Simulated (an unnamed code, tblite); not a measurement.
**The cluster ReS₂: which spin state is lowest**

Aim: set other spin states of the cluster ReS₂ against its doublet, on many levels of theory.

Method: as each input shows; program: unnamed code, Gaussian basis.

Plan: quartet, relaxed (GFN1-xTB, GFN2-xTB, PBE0-D4/def2-TZVP, PBE-D4/def2-TZVP, r2SCAN-D4/def2-TZVP, B3LYP-D4/def2-TZVP, ωB97X-V/def2-TZVP, HSE06-D4/def2-TZVP, BHLYP-D4/def2-TZVP, BLYP-D4/def2-TZVP, CAM-B3LYP-D4/def2-TZVP, LC-ωPBE/def2-TZVP, LC-ωPBE(0.10)/def2-TZVP, LC-ωPBE(0.15)/def2-TZVP, LC-ωPBE(0.20)/def2-TZVP, LC-ωPBE(0.30)/def2-TZVP, CCSD(T)/def2-TZVPP, MP2/def2-TZVP, RPA/def2-TZVP, MP2/def2-QZVPP); the doublet's energies come from earlier runs.

## (1) The geometry

The geometry is that of the doublet, from an earlier relaxation (PBE0-D4/def2-TZVP). At that level it is the lowest of the isomers that a small search found.

3 atoms, charge 0, spin multiplicity 2.

Atoms are counted from 1 here; the program's logs count them from 0.

Bond lengths: Re1–S2 2.073 Å, Re1–S3 2.073 Å. Angles: S2–Re1–S3 117.1°.

Re takes a core potential in the def2 sets. No spin-orbit coupling is included.

## (2) Relaxing the quartet

in.yaml reads:

```yaml
crystal:
  periodic: [false, false, false]
  atoms:
    - {symbol: Re, position_ang: [-0.698006, 0.181282, 0.016998]}
    - {symbol: S, position_ang: [-0.095252, -1.770608, -0.334534]}
    - {symbol: S, position_ang: [0.793258, 1.589325, 0.317526]}
basis:
  gaussian: {orbitals: def2-TZVP}
magnetization: {spin_polarized: true, initial_magnetization: 3}
hamiltonian: {xc: pbe0, dispersion: d4}
scf: {lower_state_search: "off"}
output: {orbitals: {seedname: orbitals}}
relax: {f_tol: 0.02, max_steps: 100}
```

Started as:

```sh
> dft run in.yaml --threads 2 --pin off --events-out ev --progress --plain --max-ram 4352MiB
```

Log:

```text
Functional definition: PBE0
  name "PBE0"
  cite "Adamo & Barone, J. Chem. Phys. 110, 6158 (1999) doi:10.1063/1.478522"
  cite "Perdew, Burke & Ernzerhof, Phys. Rev. Lett. 77, 3865 (1996) doi:10.1103/PhysRevLett.77.3865"
  parent pbe
  parameter a = 0.25
  parameter kappa = 0.804
  parameter beta = 0.06672455060314922
  exchange = (1 - a)*pbe_x(kappa = kappa, mu = beta*pi^2/3) + a*exact_x
  correlation = pbe_c(beta = beta)
these checks for a lower state are left out or cut short: stability, starts, cluster_reference, orbital_swaps, neighbouring_geometries, increment
937 factors; their error is unknown
mean field evaluation 1: about -23792.5498 eV, gradient 1.8e1 eV
mean field evaluation 2: about -23790.7708 eV, gradient 2.9e1 eV
mean field evaluation 4: about -23794.4258 eV, gradient 1.9e0 eV
mean field evaluation 8: about -23794.4837 eV, gradient 1.7e-1 eV
mean field evaluation 16: about -23794.5376 eV, gradient 4.1e-4 eV
mean field -23794.53761345 eV, -874.4331287774 hartree, gradient 9.4e-6 eV, S^2 3.792373; 0 other end points of the search recorded, 0 dependent functions left out
the calculation of the forces begins
reference -23794.53763807 eV, -874.4331296821 hartree; 25, 22 occupied and 89, 92 virtual orbitals, 937 factors
relax step   1: F+E_penalty+E_count = -23794.63780131 eV  Δ(F+E_penalty+E_count) = +0.000e0 eV  max|allowed force component| = 8.112e-1 eV/Å  Δτ_max = 0.0000 Å  (19 SCF iters, accepted)
these checks for a lower state are left out or cut short: stability, starts, cluster_reference, orbital_swaps, neighbouring_geometries, increment
937 factors; their error is unknown
mean field evaluation 32: about -23794.6226 eV, gradient 1.7e-6 eV
mean field -23794.62256759 eV, -874.4362507846 hartree, gradient 1.7e-6 eV, S^2 3.812755; 0 other end points of the search recorded, 0 dependent functions left out
the calculation of the forces begins
reference -23794.62259187 eV, -874.4362516768 hartree; 25, 22 occupied and 89, 92 virtual orbitals, 937 factors
relax step   2: F+E_penalty+E_count = -23794.71838084 eV  Δ(F+E_penalty+E_count) = -8.058e-2 eV  max|allowed force component| = 6.724e-1 eV/Å  Δτ_max = 0.1669 Å  (34 SCF iters, accepted)
these checks for a lower state are left out or cut short: stability, starts, cluster_reference, orbital_swaps, neighbouring_geometries, increment
937 factors; their error is unknown
mean field -23794.63725701 eV, -874.4367906106 hartree, gradient 1.3e-6 eV, S^2 3.804403; 0 other end points of the search recorded, 0 dependent functions left out
the calculation of the forces begins
reference -23794.63728135 eV, -874.4367915051 hartree; 25, 22 occupied and 89, 92 virtual orbitals, 937 factors
relax step   3: F+E_penalty+E_count = -23794.73351445 eV  Δ(F+E_penalty+E_count) = -1.513e-2 eV  max|allowed force component| = 1.290e-1 eV/Å  Δτ_max = 0.0174 Å  (25 SCF iters, accepted)
these checks for a lower state are left out or cut short: stability, starts, cluster_reference, orbital_swaps, neighbouring_geometries, increment
937 factors; their error is unknown
mean field -23794.63792272 eV, -874.4368150751 hartree, gradient 1.6e-6 eV, S^2 3.804601; 0 other end points of the search recorded, 0 dependent functions left out
the calculation of the forces begins
reference -23794.63794707 eV, -874.4368159701 hartree; 25, 22 occupied and 89, 92 virtual orbitals, 937 factors
relax step   4: F+E_penalty+E_count = -23794.73435091 eV  Δ(F+E_penalty+E_count) = -8.365e-4 eV  max|allowed force component| = 8.800e-3 eV/Å  Δτ_max = 0.0118 Å  (27 SCF iters, accepted)
Total energy: -23794.73437527 eV, -874.4403596408 hartree
Atom 0 at    -0.576245     0.149659     0.014032 Å, force     0.000996    -0.000259    -0.000024 eV/Å
Atom 1 at    -0.190090    -1.883208    -0.357972 Å, force     0.001795     0.008800     0.001695 eV/Å
Atom 2 at     0.766335     1.733549     0.343930 Å, force    -0.002791    -0.008541    -0.001671 eV/Å
Dipole moment:    -0.309238     0.080314     0.007532 e Å
Checks for a lower state left out: stability, starts, cluster_reference, orbital_swaps, neighbouring_geometries, increment
```

Run time: 7.5 s. Hardware: 2 threads of AMD EPYC 9R14, shared host.

Along the way:

| step | energy from step 1 (eV) | largest force component (eV/Å) |
| --- | --- | --- |
| 1 | 0.0000 | 0.8112 |
| 2 | -0.0806 | 0.6724 |
| 3 | -0.0957 | 0.1290 |
| 4 | -0.0965 | 0.0088 |

Distances of close pairs at the start and the end, largest changes first:

| bond | before (Å) | after (Å) | change (Å) |
| --- | --- | --- | --- |
| Re1–S2 | 2.073 | 2.102 | +0.030 |
| Re1–S3 | 2.073 | 2.102 | +0.030 |

## (3) Quartet, GFN1-xTB

Tight binding, by tblite at 300 K electronic temperature and without a spin-polarisation term:

```python
tblite.interface.Calculator('GFN1-xTB', numbers, positions, charge=0, uhf=3).singlepoint()
```

Energy -261.9657 eV.

## (4) Quartet, GFN2-xTB

Tight binding, by tblite at 300 K electronic temperature and without a spin-polarisation term:

```python
tblite.interface.Calculator('GFN2-xTB', numbers, positions, charge=0, uhf=3).singlepoint()
```

Energy -263.9708 eV.

## (5) Quartet, PBE0-D4/def2-TZVP

start.molden holds the orbitals of an earlier run on this state, given as this run's starting guess.

in.yaml reads:

```yaml
crystal:
  periodic: [false, false, false]
  atoms:
    - {symbol: Re, position_ang: [-0.576245, 0.149659, 0.014032]}
    - {symbol: S, position_ang: [-0.190090, -1.883208, -0.357972]}
    - {symbol: S, position_ang: [0.766335, 1.733549, 0.343930]}
basis:
  gaussian: {orbitals: def2-TZVP, initial_orbitals: start.molden}
magnetization: {spin_polarized: true, initial_magnetization: 3}
hamiltonian: {xc: pbe0, dispersion: d4}
output: {orbitals: {seedname: orbitals}}
```

The command is unchanged.

Log:

```text
Functional definition: PBE0
  name "PBE0"
  cite "Adamo & Barone, J. Chem. Phys. 110, 6158 (1999) doi:10.1063/1.478522"
  cite "Perdew, Burke & Ernzerhof, Phys. Rev. Lett. 77, 3865 (1996) doi:10.1103/PhysRevLett.77.3865"
  parent pbe
  parameter a = 0.25
  parameter kappa = 0.804
  parameter beta = 0.06672455060314922
  exchange = (1 - a)*pbe_x(kappa = kappa, mu = beta*pi^2/3) + a*exact_x
  correlation = pbe_c(beta = beta)
937 factors; their error is unknown
mean field evaluation 1: about -23794.5877 eV, gradient 6.7e-2 eV
mean field evaluation 2: about -23794.6379 eV, gradient 1.3e-4 eV
mean field evaluation 4: about -23794.6379 eV, gradient 3.5e-6 eV
mean field evaluation 8: about -23794.5266 eV, gradient 1.7e0 eV
mean field evaluation 16: about -23794.6379 eV, gradient 5.6e-3 eV
mean field evaluation 32: about -23794.6071 eV, gradient 8.7e-1 eV
mean field -23794.63792272 eV, -874.4368150751 hartree, gradient 3.5e-6 eV, S^2 3.804601; 4 other end points of the search recorded, 0 dependent functions left out
reference -23794.63794707 eV, -874.4368159701 hartree; 25, 22 occupied and 89, 92 virtual orbitals, 937 factors
Total energy: -23794.73437527 eV, -874.4403596408 hartree
```

Run time: 3.5 s. Hardware: 2 threads of AMD EPYC 9R14, shared host.

HOMO -6.89 eV, LUMO -3.80 eV (over both spins); ⟨S²⟩ 3.805 (pure: 3.75).

## (6) Quartet, PBE-D4/def2-TZVP

Changes to in.yaml since step 5:

```diff
@@ -9,3 +9,4 @@
 magnetization: {spin_polarized: true, initial_magnetization: 3}
-hamiltonian: {xc: pbe0, dispersion: d4}
+hamiltonian: {xc: pbe, dispersion: d4}
+scf: {omitted_lower_state_checks: [starts]}
 output: {orbitals: {seedname: orbitals}}
```

Launched as before.

Log:

```text
Functional definition: PBE
  name "PBE"
  cite "Perdew, Burke & Ernzerhof, Phys. Rev. Lett. 77, 3865 (1996) doi:10.1103/PhysRevLett.77.3865"
  parent pbe
  parameter kappa = 0.804
  parameter beta = 0.06672455060314922
  exchange = pbe_x(kappa = kappa, mu = beta*pi^2/3)
  correlation = pbe_c(beta = beta)
these checks for a lower state are left out or cut short: starts
864 factors; their error is unknown
mean field evaluation 1: about -23794.6994 eV, gradient 7.9e0 eV
mean field evaluation 2: about -23794.8062 eV, gradient 2.0e-1 eV
mean field evaluation 4: about -23794.7946 eV, gradient 3.3e-2 eV
mean field -23794.79464899 eV, -874.4425746592 hartree, gradient 5.8e-5 eV, S^2 3.783485; 0 other end points of the search recorded, 0 dependent functions left out
reference -23794.79468220 eV, -874.4425758797 hartree; 25, 22 occupied and 89, 92 virtual orbitals, 864 factors
Total energy: -23794.90692444 eV, -874.4467007060 hartree
Checks for a lower state left out: starts
```

Wall time 1.6 s (2 threads of AMD EPYC 9R14, shared host).

HOMO -5.67 eV, LUMO -4.82 eV (over both spins); ⟨S²⟩ 3.783 (pure: 3.75).

## (7) Quartet, r2SCAN-D4/def2-TZVP

Changes to in.yaml since step 6:

```diff
@@ -9,3 +9,3 @@
 magnetization: {spin_polarized: true, initial_magnetization: 3}
-hamiltonian: {xc: pbe, dispersion: d4}
+hamiltonian: {xc: r2scan, dispersion: d4}
 scf: {omitted_lower_state_checks: [starts]}
```

The command is unchanged.

Log:

```text
Functional definition: r2SCAN
  name "r2SCAN"
  cite "Furness, Kaplan, Ning, Perdew & Sun, J. Phys. Chem. Lett. 11, 8208 (2020) doi:10.1021/acs.jpclett.0c02405"
  cite "Furness, Kaplan, Ning, Perdew & Sun, J. Phys. Chem. Lett. 11, 9248 (2020) doi:10.1021/acs.jpclett.0c03077"
  parent r2scan
  parameter k0 = 0.174
  parameter k1 = 0.065
  parameter a1 = 4.9479
  exchange = r2scan_x(k0 = k0, k1 = k1, a1 = a1)
  correlation = r2scan_c
these checks for a lower state are left out or cut short: starts
864 factors; their error is unknown
mean field evaluation 1: about -23802.4443 eV, gradient 5.6e0 eV
mean field evaluation 2: about -23802.4847 eV, gradient 7.7e-2 eV
mean field evaluation 4: about -23802.4675 eV, gradient 3.0e-4 eV
mean field evaluation 8: about -23802.4675 eV, gradient 2.0e-5 eV
mean field -23802.46752908 eV, -874.7245478018 hartree, gradient 2.0e-5 eV, S^2 3.807927; 0 other end points of the search recorded, 0 dependent functions left out
reference -23802.46754086 eV, -874.7245482347 hartree; 25, 22 occupied and 89, 92 virtual orbitals, 864 factors
Total energy: -23802.48937680 eV, -874.7253506905 hartree
Checks for a lower state left out: starts
```

Wall time 4 s (2 threads of AMD EPYC 9R14, shared host).

Report: HOMO -6.10 eV, LUMO -4.52 eV (over both spins); ⟨S²⟩ 3.808 (pure: 3.75).

## (8) Quartet, B3LYP-D4/def2-TZVP

Changes to in.yaml since step 7:

```diff
@@ -9,3 +9,3 @@
 magnetization: {spin_polarized: true, initial_magnetization: 3}
-hamiltonian: {xc: r2scan, dispersion: d4}
+hamiltonian: {xc: {name: B3LYP}, dispersion: d4}
 scf: {omitted_lower_state_checks: [starts]}
```

Launched as before.

Log:

```text
Functional definition: B3LYP
  name "B3LYP"
  cite "Stephens, Devlin, Chabalowski & Frisch, J. Phys. Chem. 98, 11623 (1994) doi:10.1021/j100096a001"
  cite "Becke, Phys. Rev. A 38, 3098 (1988) doi:10.1103/PhysRevA.38.3098"
  cite "Lee, Yang & Parr, Phys. Rev. B 37, 785 (1988) doi:10.1103/PhysRevB.37.785"
  cite "Vosko, Wilk & Nusair, Can. J. Phys. 58, 1200 (1980) doi:10.1139/p80-159"
  parameter a0 = 0.2
  parameter ax = 0.72
  parameter ac = 0.81
  exchange = (1 - a0 - ax)*slater_x + ax*b88_x + a0*exact_x
  correlation = (1 - ac)*vwn_rpa_c + ac*lyp_c
these checks for a lower state are left out or cut short: starts
919 factors; their error is unknown
mean field evaluation 1: about -23803.8949 eV, gradient 4.5e0 eV
mean field evaluation 2: about -23803.9462 eV, gradient 8.2e-2 eV
mean field evaluation 4: about -23803.9851 eV, gradient 1.5e-3 eV
mean field evaluation 8: about -23803.9851 eV, gradient 2.6e-5 eV
mean field -23803.98506654 eV, -874.7803162746 hartree, gradient 2.6e-5 eV, S^2 3.781428; 0 other end points of the search recorded, 0 dependent functions left out
reference -23803.98526615 eV, -874.7803236102 hartree; 25, 22 occupied and 89, 92 virtual orbitals, 919 factors
Total energy: -23804.17271138 eV, -874.7872120954 hartree
Checks for a lower state left out: starts
```

It took 2.6 s on 2 threads of AMD EPYC 9R14, shared host.

Report: HOMO -6.58 eV, LUMO -4.26 eV (over both spins); ⟨S²⟩ 3.781 (pure: 3.75).

## (9) Quartet, ωB97X-V/def2-TZVP

Changes to in.yaml since step 8:

```diff
@@ -9,3 +9,3 @@
 magnetization: {spin_polarized: true, initial_magnetization: 3}
-hamiltonian: {xc: {name: B3LYP}, dispersion: d4}
+hamiltonian: {xc: {name: wB97X-V}}
 scf: {omitted_lower_state_checks: [starts]}
```

Launched as before.

Log:

```text
Functional definition: wB97X-V
  name "wB97X-V"
  cite "Mardirossian & Head-Gordon, Phys. Chem. Chem. Phys. 16, 9904 (2014) doi:10.1039/C3CP54374A"
  cite "Becke, J. Chem. Phys. 107, 8554 (1997) doi:10.1063/1.475007"
  cite "Vydrov & Van Voorhis, J. Chem. Phys. 133, 244103 (2010) doi:10.1063/1.3521275"
  parameter omega = 0.3/bohr
  parameter cx = 0.167
  parameter cx1 = 0.603
  parameter cx2 = 1.194
  parameter css0 = 0.556
  parameter css1 = -0.257
  parameter cos0 = 1.219
  parameter cos1 = -1.850
  parameter b = 6.0
  parameter c = 0.01
  exchange = spin_sum(e_x_unif_sr(omega)*poly(b97_u_x, 1 - cx, cx1, cx2)) + cx*exact_x_sr(omega) + exact_x_lr(omega)
  correlation = spin_sum(e_c_pw_same_spin*poly(b97_u_same, css0, css1))
      + integral(e_c_pw_opposite_spin*poly(b97_u_opposite, cos0, cos1)) + vv10(b, c)
these checks for a lower state are left out or cut short: starts
899 factors; their error is unknown
163 factors; integrals over basis functions are off by at most 1.4e-5 eV
mean field evaluation 1: about -23797.1619 eV, gradient 3.2e0 eV
mean field evaluation 2: about -23797.2527 eV, gradient 1.1e-1 eV
mean field evaluation 4: about -23797.2832 eV, gradient 9.0e-4 eV
mean field evaluation 8: about -23797.2832 eV, gradient 1.8e-5 eV
mean field -23797.28317495 eV, -874.5340263014 hartree, gradient 1.8e-5 eV, S^2 3.777004; 0 other end points of the search recorded, 0 dependent functions left out
reference -23797.28317458 eV, -874.5340262881 hartree; 25, 22 occupied and 89, 92 virtual orbitals, 899 factors
Total energy: -23797.28317458 eV, -874.5340262881 hartree
Checks for a lower state left out: starts
```

Run time: 9.5 s. Hardware: 2 threads of AMD EPYC 9R14, shared host.

Report: HOMO -9.08 eV, LUMO -2.03 eV (over both spins); ⟨S²⟩ 3.777 (pure: 3.75).

## (10) Quartet, HSE06-D4/def2-TZVP

Changes to in.yaml since step 9:

```diff
@@ -9,3 +9,3 @@
 magnetization: {spin_polarized: true, initial_magnetization: 3}
-hamiltonian: {xc: {name: wB97X-V}}
+hamiltonian: {xc: hse06, dispersion: d4}
 scf: {omitted_lower_state_checks: [starts]}
```

Launched as before.

Log:

```text
Functional definition: HSE06
  name "HSE06"
  cite "Heyd, Scuseria & Ernzerhof, J. Chem. Phys. 118, 8207 (2003) doi:10.1063/1.1564060"
  cite "Krukau, Vydrov, Izmaylov & Scuseria, J. Chem. Phys. 125, 224106 (2006) doi:10.1063/1.2404663"
  cite "Heyd & Scuseria, J. Chem. Phys. 120, 7274 (2004) doi:10.1063/1.1668634"
  cite "Ernzerhof & Perdew, J. Chem. Phys. 109, 3313 (1998) doi:10.1063/1.476928"
  cite "Perdew, Burke & Ernzerhof, Phys. Rev. Lett. 77, 3865 (1996) doi:10.1103/PhysRevLett.77.3865"
  parent pbe
  parameter a = 0.25
  parameter omega = 0.11/bohr
  # The whole range is PBE's own exchange, as in plane waves. The composition of these papers is wPBEh.
  exchange = pbe_x - a*pbe_x_sr(omega) + a*exact_x_sr(omega)
  correlation = pbe_c
these checks for a lower state are left out or cut short: starts
937 factors; their error is unknown
61 factors; integrals over basis functions are off by at most 3.1e-6 eV
mean field evaluation 1: about -23794.2065 eV, gradient 2.7e-1 eV
mean field evaluation 2: about -23794.2069 eV, gradient 5.5e-4 eV
mean field evaluation 4: about -23794.2584 eV, gradient 1.4e-5 eV
mean field -23794.25844402 eV, -874.4228694901 hartree, gradient 5.5e-5 eV, S^2 3.805833; 0 other end points of the search recorded, 0 dependent functions left out
reference -23794.25847647 eV, -874.4228706826 hartree; 25, 22 occupied and 89, 92 virtual orbitals, 937 factors
Total energy: -23794.35204439 eV, -874.4263092402 hartree
Checks for a lower state left out: starts
```

It took 2.5 s on 2 threads of AMD EPYC 9R14, shared host.

Report: HOMO -6.50 eV, LUMO -4.16 eV (over both spins); ⟨S²⟩ 3.806 (pure: 3.75).

## (11) Quartet, BHLYP-D4/def2-TZVP

Changes to in.yaml since step 10:

```diff
@@ -9,3 +9,3 @@
 magnetization: {spin_polarized: true, initial_magnetization: 3}
-hamiltonian: {xc: hse06, dispersion: d4}
+hamiltonian: {xc: {name: BHLYP}, dispersion: d4}
 scf: {omitted_lower_state_checks: [starts]}
```

The command is unchanged.

Log:

```text
Functional definition: BHLYP
  name "BHLYP"
  cite "Becke, J. Chem. Phys. 98, 1372 (1993) doi:10.1063/1.464304"
  cite "Becke, Phys. Rev. A 38, 3098 (1988) doi:10.1103/PhysRevA.38.3098"
  cite "Lee, Yang & Parr, Phys. Rev. B 37, 785 (1988) doi:10.1103/PhysRevB.37.785"
  parameter a = 0.5
  exchange = (1 - a)*b88_x + a*exact_x
  correlation = lyp_c
these checks for a lower state are left out or cut short: starts
1028 factors; their error is unknown
mean field evaluation 1: about -23797.8902 eV, gradient 6.9e0 eV
mean field evaluation 2: about -23797.9702 eV, gradient 1.6e-1 eV
mean field evaluation 4: about -23798.0859 eV, gradient 2.6e-3 eV
mean field evaluation 8: about -23798.0859 eV, gradient 1.8e-5 eV
mean field -23798.08585448 eV, -874.5635242301 hartree, gradient 1.8e-5 eV, S^2 3.810417; 0 other end points of the search recorded, 0 dependent functions left out
reference -23798.08598832 eV, -874.5635291488 hartree; 25, 22 occupied and 89, 92 virtual orbitals, 1028 factors
Total energy: -23798.29005790 eV, -874.5710285673 hartree
Checks for a lower state left out: starts
```

It took 3.2 s on 2 threads of AMD EPYC 9R14, shared host.

HOMO -7.86 eV, LUMO -3.08 eV (over both spins); ⟨S²⟩ 3.810 (pure: 3.75).

## (12) Quartet, BLYP-D4/def2-TZVP

Changes to in.yaml since step 11:

```diff
@@ -9,3 +9,3 @@
 magnetization: {spin_polarized: true, initial_magnetization: 3}
-hamiltonian: {xc: {name: BHLYP}, dispersion: d4}
+hamiltonian: {xc: {name: BLYP}, dispersion: d4}
 scf: {omitted_lower_state_checks: [starts]}
```

Launched as before.

Log:

```text
Functional definition: BLYP
  name "BLYP"
  cite "Becke, Phys. Rev. A 38, 3098 (1988) doi:10.1103/PhysRevA.38.3098"
  cite "Lee, Yang & Parr, Phys. Rev. B 37, 785 (1988) doi:10.1103/PhysRevB.37.785"
  parameter beta = 0.0042
  parameter a = 0.04918
  parameter b = 0.132
  parameter c = 0.2533
  parameter d = 0.349
  exchange = b88_x(beta = beta)
  correlation = lyp_c(a = a, b = b, c = c, d = d)
these checks for a lower state are left out or cut short: starts
864 factors; their error is unknown
mean field evaluation 1: about -23802.2758 eV, gradient 1.0e1 eV
mean field evaluation 2: about -23802.4822 eV, gradient 3.1e-1 eV
mean field evaluation 4: about -23802.4746 eV, gradient 3.5e-2 eV
mean field -23802.47456676 eV, -874.7248064318 hartree, gradient 6.2e-5 eV, S^2 3.771362; 0 other end points of the search recorded, 0 dependent functions left out
reference -23802.47483562 eV, -874.7248163120 hartree; 25, 22 occupied and 89, 92 virtual orbitals, 864 factors
Total energy: -23802.70436845 eV, -874.7332514881 hartree
Checks for a lower state left out: starts
```

Run time: 1.8 s. Hardware: 2 threads of AMD EPYC 9R14, shared host.

From the report: HOMO -5.42 eV, LUMO -4.87 eV (over both spins); ⟨S²⟩ 3.771 (pure: 3.75).

## (13) Quartet, CAM-B3LYP-D4/def2-TZVP

Changes to in.yaml since step 12:

```diff
@@ -9,3 +9,3 @@
 magnetization: {spin_polarized: true, initial_magnetization: 3}
-hamiltonian: {xc: {name: BLYP}, dispersion: d4}
+hamiltonian: {xc: {name: CAM-B3LYP}, dispersion: d4}
 scf: {omitted_lower_state_checks: [starts]}
```

Same command.

Log:

```text
Functional definition: CAM-B3LYP
  name "CAM-B3LYP"
  cite "Yanai, Tew & Handy, Chem. Phys. Lett. 393, 51 (2004) doi:10.1016/j.cplett.2004.06.011"
  cite "Iikura, Tsuneda, Yanai & Hirao, J. Chem. Phys. 115, 3540 (2001) doi:10.1063/1.1383587"
  cite "Becke, Phys. Rev. A 38, 3098 (1988) doi:10.1103/PhysRevA.38.3098"
  cite "Lee, Yang & Parr, Phys. Rev. B 37, 785 (1988) doi:10.1103/PhysRevB.37.785"
  cite "Vosko, Wilk & Nusair, Can. J. Phys. 58, 1200 (1980) doi:10.1139/p80-159"
  parameter alpha = 0.19
  parameter beta = 0.46
  parameter omega = 0.33/bohr
  parameter ac = 0.81
  # Exact exchange under (alpha + beta erf(omega r))/r, Becke's under what is left of 1/r.
  exchange = (1 - alpha - beta)*b88_x + beta*b88_x_sr(omega) + alpha*exact_x + beta*exact_x_lr(omega)
  correlation = (1 - ac)*vwn5_c + ac*lyp_c
these checks for a lower state are left out or cut short: starts
919 factors; their error is unknown
165 factors; integrals over basis functions are off by at most 2.8e-5 eV
mean field evaluation 1: about -23800.9996 eV, gradient 4.8e0 eV
mean field evaluation 2: about -23801.0664 eV, gradient 9.4e-2 eV
mean field evaluation 4: about -23801.1029 eV, gradient 1.2e-3 eV
mean field evaluation 8: about -23801.1029 eV, gradient 1.5e-5 eV
mean field -23801.10292281 eV, -874.6743994464 hartree, gradient 1.5e-5 eV, S^2 3.785056; 0 other end points of the search recorded, 0 dependent functions left out
reference -23801.10301900 eV, -874.6744029812 hartree; 25, 22 occupied and 89, 92 virtual orbitals, 919 factors
Total energy: -23801.20636556 eV, -874.6782008971 hartree
Checks for a lower state left out: starts
```

It took 3.3 s on 2 threads of AMD EPYC 9R14, shared host.

From the report: HOMO -8.11 eV, LUMO -3.04 eV (over both spins); ⟨S²⟩ 3.785 (pure: 3.75).

(Continued in part 2 of 2.)
